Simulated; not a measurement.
# C₃H₈FN: single points with varied inputs

Aim: run C₃H₈FN under a spread of inputs, and see what each costs and gives.

The runs use an electronic-structure code, Gaussian basis; the settings change from run to run.

## 1. The relaxed structure

An earlier PBE0-D4 in a triple-zeta def2 set relaxation fixed the geometry.

SMILES `NCCCF`, 13 atoms, charge 0, spin multiplicity 1.

Atoms are counted from 1 here; the program's logs count them from 0.

Bond lengths: N1–C2 1.453 Å, N1–H6 1.013 Å, N1–H7 1.012 Å, C2–C3 1.518 Å, C2–H8 1.103 Å, C2–H9 1.095 Å, C3–C4 1.507 Å, C3–H10 1.096 Å, C3–H11 1.093 Å, C4–F5 1.384 Å, C4–H12 1.095 Å, C4–H13 1.095 Å. Angles: C2–N1–H6 110.3°, C2–N1–H7 110.8°, H6–N1–H7 106.9°, N1–C2–C3 110.3°, N1–C2–H8 113.7°, N1–C2–H9 107.8°, C3–C2–H8 109.1°, C3–C2–H9 109.3°, H8–C2–H9 106.5°, C2–C3–C4 112.0°, C2–C3–H10 109.8°, C2–C3–H11 109.3°, C4–C3–H10 108.7°, C4–C3–H11 109.8°, H10–C3–H11 107.2°, C3–C4–F5 110.3°, C3–C4–H12 111.5°, C3–C4–H13 111.3° and more.

## 2. CCSD/6-31++G**

Set apart from the defaults: correlated electrons set to all, 4 DIIS vectors.

File in.yaml:

```yaml
crystal:
  periodic: [false, false, false]
  atoms:
    - {symbol: N, position_ang: [-0.793702, 1.408049, 1.271347]}
    - {symbol: C, position_ang: [-0.325432, 0.827974, 0.023731]}
    - {symbol: C, position_ang: [0.106094, -0.610803, 0.241157]}
    - {symbol: C, position_ang: [0.546338, -1.268609, -1.041055]}
    - {symbol: F, position_ang: [0.962153, -2.566074, -0.796766]}
    - {symbol: H, position_ang: [-0.040185, 1.444816, 1.947420]}
    - {symbol: H, position_ang: [-1.107977, 2.359323, 1.129097]}
    - {symbol: H, position_ang: [0.502959, 1.387180, -0.442056]}
    - {symbol: H, position_ang: [-1.156524, 0.852631, -0.689496]}
    - {symbol: H, position_ang: [0.935874, -0.645212, 0.956226]}
    - {symbol: H, position_ang: [-0.722009, -1.173582, 0.679815]}
    - {symbol: H, position_ang: [1.386094, -0.734652, -1.498626]}
    - {symbol: H, position_ang: [-0.273382, -1.315840, -1.765893]}
basis:
  gaussian: {orbitals: "6-31++G**"}
hamiltonian: {xc: {name: HF}}
correlation: {method: ccsd, electrons: all, diis_vectors: 4}
```

Launch:

```console
dft run in.yaml --threads 4 --pin off --events-out ev --progress --plain --max-ram 10444MiB
```

The log of the run:

```text
Functional definition: HF
  name "HF"
  cite "Fock, Z. Phys. 61, 126 (1930) doi:10.1007/BF01340294"
  parent pbe
  exchange = exact_x
  correlation = 0
1287 factors; integrals over basis functions are off by at most 1.1e-3 eV
mean field evaluation 1: about -7401.5293 eV, gradient 4.2e1 eV
mean field evaluation 2: about -7401.6201 eV, gradient 4.2e1 eV
mean field evaluation 4: about -7405.7727 eV, gradient 3.9e0 eV
mean field evaluation 8: about -7405.8232 eV, gradient 2.1e-1 eV
mean field evaluation 16: about -7405.7339 eV, gradient 8.8e-1 eV
mean field -7405.82342399 eV, -272.1589909843 hartree, gradient 8.8e-6 eV, S^2 0.000000; 0 other end points of the search recorded, 0 dependent functions left out
reference -7405.82342399 eV, -272.1589909843 hartree; 21, 21 occupied and 122, 122 virtual orbitals, 1287 factors
second order -22.05832266 eV of doubles, -0.00000000 eV of singles
cycle   1  -22.70779708 eV  change   -6.5e-1 eV  update   9.8e-2
cycle   2  -23.22140358 eV  change   -5.1e-1 eV  update   2.7e-2
cycle   3  -23.35047421 eV  change   -1.3e-1 eV  update   1.3e-2
cycle   4  -23.34920523 eV  change    1.3e-3 eV  update   2.6e-3
cycle   5  -23.34839021 eV  change    8.2e-4 eV  update   1.0e-3
cycle   6  -23.34868972 eV  change   -3.0e-4 eV  update   3.3e-4
cycle   7  -23.34854795 eV  change    1.4e-4 eV  update   1.3e-4
cycle   8  -23.34862540 eV  change   -7.7e-5 eV  update   5.7e-5
cycle   9  -23.34864796 eV  change   -2.3e-5 eV  update   2.3e-5
cycle  10  -23.34866366 eV  change   -1.6e-5 eV  update   1.0e-5
Total energy: -7429.17208765 eV, -273.0170385475 hartree
```

Run time: 7 s. Hardware: 4 threads of INTEL XEON PLATINUM 8581C at 2.30GHz, shared host; peak memory 1.3 GiB.

T1 0.009.

## 3. HSE06/def2-mTZVPP

This run has D3(BJ) with three-body dispersion.

Changes to in.yaml since step 2:

```diff
@@ -17,4 +17,3 @@
 basis:
-  gaussian: {orbitals: "6-31++G**"}
-hamiltonian: {xc: {name: HF}}
-correlation: {method: ccsd, electrons: all, diis_vectors: 4}
+  gaussian: {orbitals: def2-mTZVPP}
+hamiltonian: {xc: {name: HSE06}, dispersion: d3bjatm}
```

The command is unchanged.

The log of the run (excerpt; [...] marks lines left out):

```text
Functional definition: HSE06
  name "HSE06"
  cite "Heyd, Scuseria & Ernzerhof, J. Chem. Phys. 118, 8207 (2003) doi:10.1063/1.1564060"
  cite "Krukau, Vydrov, Izmaylov & Scuseria, J. Chem. Phys. 125, 224106 (2006) doi:10.1063/1.2404663"
  cite "Heyd & Scuseria, J. Chem. Phys. 120, 7274 (2004) doi:10.1063/1.1668634"
  cite "Ernzerhof & Perdew, J. Chem. Phys. 109, 3313 (1998) doi:10.1063/1.476928"
  cite "Perdew, Burke & Ernzerhof, Phys. Rev. Lett. 77, 3865 (1996) doi:10.1103/PhysRevLett.77.3865"
  parent pbe
[...]
  # The whole range is PBE's own exchange, as in plane waves. The composition of these papers is wPBEh.
[...]
1333 factors; their error is unknown
101 factors; integrals over basis functions are off by at most 2.9e-7 eV
[...]
mean field -7442.33383854 eV, -273.5007239714 hartree, gradient 6.4e-5 eV, S^2 0.000000; 0 other end points of the search recorded, 0 dependent functions left out
reference -7442.33386842 eV, -273.5007250693 hartree; 21, 21 occupied and 124, 124 virtual orbitals, 1333 factors
Total energy: -7442.46563747 eV, -273.5055674928 hartree
```

Run time: 0.8 s. Hardware: 4 threads of INTEL XEON PLATINUM 8581C at 2.30GHz, shared host; peak memory 0.27 GiB.

## 4. B2PLYP/def2-SVPD

Set apart from the defaults: charge -1, multiplicity 2, atoms shaken by 0.08 Å, density fitting with def2-universal-jkfit, a grid of angular degree 11, finite nuclei.

File in.yaml:

```yaml
crystal:
  periodic: [false, false, false]
  atoms:
    - {symbol: N, position_ang: [-0.780456, 1.357795, 1.301729]}
    - {symbol: C, position_ang: [-0.202822, 0.706314, 0.079123]}
    - {symbol: C, position_ang: [-0.013891, -0.633398, 0.137247]}
    - {symbol: C, position_ang: [0.503176, -1.143551, -1.004455]}
    - {symbol: F, position_ang: [0.979552, -2.606232, -0.861190]}
    - {symbol: H, position_ang: [-0.103948, 1.407513, 1.946480]}
    - {symbol: H, position_ang: [-0.945403, 2.340365, 1.139053]}
    - {symbol: H, position_ang: [0.456489, 1.266727, -0.480792]}
    - {symbol: H, position_ang: [-1.125267, 0.785323, -0.734087]}
    - {symbol: H, position_ang: [0.878837, -0.509307, 0.905616]}
    - {symbol: H, position_ang: [-0.663367, -1.168258, 0.686159]}
    - {symbol: H, position_ang: [1.269058, -0.776671, -1.533462]}
    - {symbol: H, position_ang: [-0.280039, -1.326325, -1.820328]}
basis:
  gaussian: {orbitals: def2-SVPD, fitting: {mean_field: def2-universal-jkfit}, final_grid: {core_spheres: 5, valence_spheres: 4, degree: 11}, nuclear_model: gaussian}
total_charge: -1
magnetization: {spin_polarized: true, initial_magnetization: 1}
hamiltonian: {xc: {name: B2PLYP}}
```

Same command.

The log of the run (excerpt; [...] marks lines left out):

```text
Functional definition: B2PLYP
  name "B2PLYP"
  cite "Grimme, J. Chem. Phys. 124, 034108 (2006) doi:10.1063/1.2148954"
  cite "Becke, Phys. Rev. A 38, 3098 (1988) doi:10.1103/PhysRevA.38.3098"
  cite "Lee, Yang & Parr, Phys. Rev. B 37, 785 (1988) doi:10.1103/PhysRevB.37.785"
[...]
523 factors; integrals over basis functions are off by at most 2.8e-1 eV
[...]
mean field -7423.49943785 eV, -272.8085725122 hartree, gradient 9.6e-6 eV, S^2 0.750625; 6 other end points of the search recorded, 0 dependent functions left out
5 core orbitals not correlated: weight in the atoms' cores, before any rotation towards them, 1.000 or more for the frozen orbitals, at most 0.000 for the correlated occupied ones
reference -7423.49965846 eV, -272.8085806197 hartree; 17, 16 occupied and 145, 146 virtual orbitals, 523 factors
second order -28.27886206 eV of doubles, -0.00000000 eV of singles
Total energy: -7431.13495122 eV, -273.0891724530 hartree
```

Wall time 3 s (4 threads of INTEL XEON PLATINUM 8581C at 2.30GHz, shared host); peak memory 0.29 GiB.

⟨S²⟩ 0.751.

## 5. r2SCAN0/6-31G*

This run has unrestricted orbitals, D4 dispersion.

File in.yaml:

```yaml
crystal:
  periodic: [false, false, false]
  atoms:
    - {symbol: N, position_ang: [-0.793702, 1.408049, 1.271347]}
    - {symbol: C, position_ang: [-0.325432, 0.827974, 0.023731]}
    - {symbol: C, position_ang: [0.106094, -0.610803, 0.241157]}
    - {symbol: C, position_ang: [0.546338, -1.268609, -1.041055]}
    - {symbol: F, position_ang: [0.962153, -2.566074, -0.796766]}
    - {symbol: H, position_ang: [-0.040185, 1.444816, 1.947420]}
    - {symbol: H, position_ang: [-1.107977, 2.359323, 1.129097]}
    - {symbol: H, position_ang: [0.502959, 1.387180, -0.442056]}
    - {symbol: H, position_ang: [-1.156524, 0.852631, -0.689496]}
    - {symbol: H, position_ang: [0.935874, -0.645212, 0.956226]}
    - {symbol: H, position_ang: [-0.722009, -1.173582, 0.679815]}
    - {symbol: H, position_ang: [1.386094, -0.734652, -1.498626]}
    - {symbol: H, position_ang: [-0.273382, -1.315840, -1.765893]}
basis:
  gaussian: {orbitals: "6-31G*"}
magnetization: {spin_polarized: true, initial_magnetization: 0}
hamiltonian: {xc: {name: r2SCAN0}, dispersion: d4}
output: {forces: true}
```

Launched as before.

The log of the run (excerpt; [...] marks lines left out):

```text
Functional definition: r2SCAN0
  name "r2SCAN0"
  cite "Bursch, Neugebauer, Ehlert & Grimme, J. Chem. Phys. 156, 134105 (2022) doi:10.1063/5.0086040"
  cite "Furness, Kaplan, Ning, Perdew & Sun, J. Phys. Chem. Lett. 11, 8208 (2020) doi:10.1021/acs.jpclett.0c02405"
  cite "Furness, Kaplan, Ning, Perdew & Sun, J. Phys. Chem. Lett. 11, 9248 (2020) doi:10.1021/acs.jpclett.0c03077"
  parent r2scan
[...]
956 factors; integrals over basis functions are off by at most 6.1e-4 eV
[...]
mean field -7443.00761471 eV, -273.5254847890 hartree, gradient 8.3e-5 eV, S^2 0.000000; 0 other end points of the search recorded, 0 dependent functions left out
[...]
reference -7443.00762026 eV, -273.5254849927 hartree; 21, 21 occupied and 70, 70 virtual orbitals, 956 factors
Total energy: -7443.06588100 eV, -273.5276260353 hartree
[...]
Atom 3 at     0.546338    -1.268609    -1.041055 Å, force     0.086745    -0.179497    -0.145748 eV/Å
Atom 4 at     0.962153    -2.566074    -0.796766 Å, force    -0.057283     0.141797     0.059875 eV/Å
Atom 5 at    -0.040185     1.444816     1.947420 Å, force     0.000450     0.017373    -0.077632 eV/Å
Atom 6 at    -1.107977     2.359323     1.129097 Å, force     0.049662    -0.037506    -0.026128 eV/Å
Atom 7 at     0.502959     1.387180    -0.442056 Å, force     0.005933    -0.016429    -0.027681 eV/Å
Atom 8 at    -1.156524     0.852631    -0.689496 Å, force     0.030752     0.006628     0.045398 eV/Å
Atom 9 at     0.935874    -0.645212     0.956226 Å, force    -0.028717    -0.020558    -0.033553 eV/Å
Atom 10 at    -0.722009    -1.173582     0.679815 Å, force     0.042462     0.026768    -0.016504 eV/Å
Atom 11 at     1.386094    -0.734652    -1.498626 Å, force    -0.073450     0.009852     0.025487 eV/Å
Atom 12 at    -0.273382    -1.315840    -1.765893 Å, force     0.044679     0.051788     0.045786 eV/Å
Dipole moment:     0.080897     0.548796    -0.081935 e Å
```

Run time: 1.4 s. Hardware: 4 threads of INTEL XEON PLATINUM 8581C at 2.30GHz, shared host; peak memory 0.31 GiB.

Largest force 0.247 eV/Å, dipole 2.69 D, ⟨S²⟩ 0.000.

## 6. BHLYP/def2-TZVPP

This run has multiplicity 3, restricted open-shell orbitals, atoms shaken by 0.15 Å, a grid of angular degree 11, D3(BJ) with three-body dispersion, relativity set to scalar, high accuracy.

File in.yaml:

```yaml
crystal:
  periodic: [false, false, false]
  atoms:
    - {symbol: N, position_ang: [-0.637682, 1.736792, 1.413506]}
    - {symbol: C, position_ang: [0.015704, 0.880116, -0.088393]}
    - {symbol: C, position_ang: [0.115359, -0.668027, 0.307957]}
    - {symbol: C, position_ang: [0.679273, -1.510175, -1.157419]}
    - {symbol: F, position_ang: [0.780496, -2.461607, -0.822693]}
    - {symbol: H, position_ang: [0.041498, 1.495309, 1.700333]}
    - {symbol: H, position_ang: [-1.035924, 2.360463, 1.249045]}
    - {symbol: H, position_ang: [0.365616, 1.448955, -0.498385]}
    - {symbol: H, position_ang: [-1.506038, 1.028687, -0.792896]}
    - {symbol: H, position_ang: [1.134304, -0.467171, 0.931326]}
    - {symbol: H, position_ang: [-0.599084, -1.219828, 0.983390]}
    - {symbol: H, position_ang: [1.258357, -1.178835, -1.318547]}
    - {symbol: H, position_ang: [-0.054230, -1.554565, -1.897417]}
basis:
  gaussian: {orbitals: def2-TZVPP, final_grid: {core_spheres: 5, valence_spheres: 4, degree: 11}}
magnetization: {spin_polarized: false, initial_magnetization: 2}
hamiltonian: {xc: {name: BHLYP}, dispersion: d3bjatm, pseudopotentials: {relativity: scalar}}
accuracy: high
output: {forces: true}
```

Same command.

The log of the run (excerpt; [...] marks lines left out):

```text
Functional definition: BHLYP
  name "BHLYP"
  cite "Becke, J. Chem. Phys. 98, 1372 (1993) doi:10.1063/1.464304"
  cite "Becke, Phys. Rev. A 38, 3098 (1988) doi:10.1103/PhysRevA.38.3098"
  cite "Lee, Yang & Parr, Phys. Rev. B 37, 785 (1988) doi:10.1103/PhysRevB.37.785"
[...]
4702 factors; integrals over basis functions are off by at most 4.3e-8 eV
[...]
mean field -7421.92831341 eV, -272.7508347539 hartree, gradient 2.0e-8 eV, S^2 2.000000; 2 other end points of the search recorded, 0 dependent functions left out
[...]
reference -7421.92836123 eV, -272.7508365115 hartree; 22, 20 occupied and 245, 247 virtual orbitals, 4702 factors
Total energy: -7422.22113918 eV, -272.7615959028 hartree
Relativity: scalar
Atom 0 at    -0.637682     1.736792     1.413506 Å, force    -5.411530   -18.903592    -7.815461 eV/Å
[...]
Atom 3 at     0.679273    -1.510175    -1.157419 Å, force   -47.038952    12.556833     2.978680 eV/Å
Atom 4 at     0.780496    -2.461607    -0.822693 Å, force     6.008451   -41.943226    14.131811 eV/Å
Atom 5 at     0.041498     1.495309     1.700333 Å, force    19.611145    -5.198577    10.048085 eV/Å
Atom 6 at    -1.035924     2.360463     1.249045 Å, force   -12.694494    22.315692    -5.231562 eV/Å
Atom 7 at     0.365616     1.448955    -0.498385 Å, force    12.423174    18.346081   -14.914926 eV/Å
Atom 8 at    -1.506038     1.028687    -0.792896 Å, force    -3.073794     0.274625    -0.984137 eV/Å
Atom 9 at     1.134304    -0.467171     0.931326 Å, force    -2.148737    -1.458078    -1.187256 eV/Å
Atom 10 at    -0.599084    -1.219828     0.983390 Å, force     0.377950     1.394054    -1.389553 eV/Å
Atom 11 at     1.258357    -1.178835    -1.318547 Å, force    42.518135    25.990458   -12.526555 eV/Å
Atom 12 at    -0.054230    -1.554565    -1.897417 Å, force    -1.948004     2.370142    -2.128109 eV/Å
Dipole moment:     0.542793    -0.240674    -0.265507 e Å
```

It took 27 s on 4 threads of INTEL XEON PLATINUM 8581C at 2.30GHz, shared host; peak memory 2.4 GiB.

Largest force 51.383 eV/Å, dipole 3.12 D.

(Part 1 of 2 ends here.)

Hardware for the timed runs behind this: 4 threads of Intel Xeon Platinum 8581C. The machines were shared with other jobs. The program was a development build.
